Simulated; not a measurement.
Data sheet: TaCuN2 (DFT)

TaCuN$_{2}$:
```
CELL_PARAMETERS angstrom
      1.56085     0.90116     5.78056
     -1.56085     0.90116     5.78056
      0.00000    -1.80232     5.78056
ATOMIC_POSITIONS crystal
  Ta 0.50000 0.50000 0.50000
  Cu 0.00000 0.00000 0.00000
  N  0.10557 0.10557 0.10557
  N  0.89443 0.89443 0.89443
```

Space group R-3m (No. 166); conventional cell a = b = 3.122 Å, c = 17.342 Å, α = β = 90.00°, γ = 120.00°.

Method: PBEsol in a plane-wave PAW code. Structure relaxed to zero pressure with the same functional. Other levels are named where they apply.

### Cell and energy

* **Volume per atom**: 12.20 Å³
* **Density**: 9.28 g/cm³
* **Formation energy from the elements (no fitted shifts)**: -0.61 eV/atom

### Electronic structure

* **Band gap**: 0.37 eV (indirect)
* **Valence-band maximum**: at T
* **Conduction-band minimum**: at L (3 equivalent valleys)
* **Smallest direct gap on the standard path**: 0.76 eV
* **Electron effective mass**: 0.14, 0.31, 2.1 mₑ (principal values)
* **Electron effective mass with spin–orbit coupling**: 0.14, 0.31, 2.1 mₑ (principal values)
* **Hole effective mass with spin–orbit coupling**: 0.24, 0.24, 0.56 mₑ (principal values)
* **HSE06 gap on the PBEsol cell**: 1.46 eV
* **Gap with spin–orbit coupling**: 0.31 eV

### Mechanics

* **Bulk modulus (Birch–Murnaghan fit)**: 216 GPa
* **Pressure derivative B′**: 4.0
* **Elastic constants (relaxed ions, GPa)**: C11 = 377, C12 = 97.9, C13 = 138, C14 = 0.9, C33 = 522, C44 = 13.7
* **Mechanical stability**: stable (all eigenvalues of C positive)

### Dielectric response

- Electronic dielectric constant ε∞ (DFPT): 17.5 (xx = yy), 14.3 (zz)
- Static dielectric constant ε0 (ions relaxed, cell fixed): 144 (xx = yy), 20.0 (zz)
- Born charges (a third of the trace): Ta +7.79, Cu +0.37, N -4.08 e

### Phonons

- Highest zone-centre frequency (without LO–TO term): 790 cm⁻¹
- Zone-centre stability: no imaginary mode at Γ

Measured values beside these (the calculation is for a static lattice, so differences also hold thermal and zero-point effects unless the basis says static lattice):

```tsv
quantity	measured	PBEsol	basis and source
gap (eV)	1.50	0.37 (0.31 with spin–orbit coupling); HSE06 1.46	optical gap; temperature not stated; phase assumed; as given in Minghui Yang, Andriy Zakutayev, Julien Vidal et al., Energy & Environmental Science (2013), doi:10.1039/c3ee40621k
```

The first step of the workflow began from a Materials Project structure, measured or hypothetical; the Crystallography Open Database files this formula in space group No. 166, but the cells were not matched. Its standing as an ambient phase is unchecked. Symmetry was held in the PBEsol relaxation. No spin polarisation was allowed. The references are the lowest solids computed at this level, not always the standard phases (solids in place of the gases). Spin–orbit coupling is left out wherever it is not named.

Potentials: the later of the program's two PAW sets.
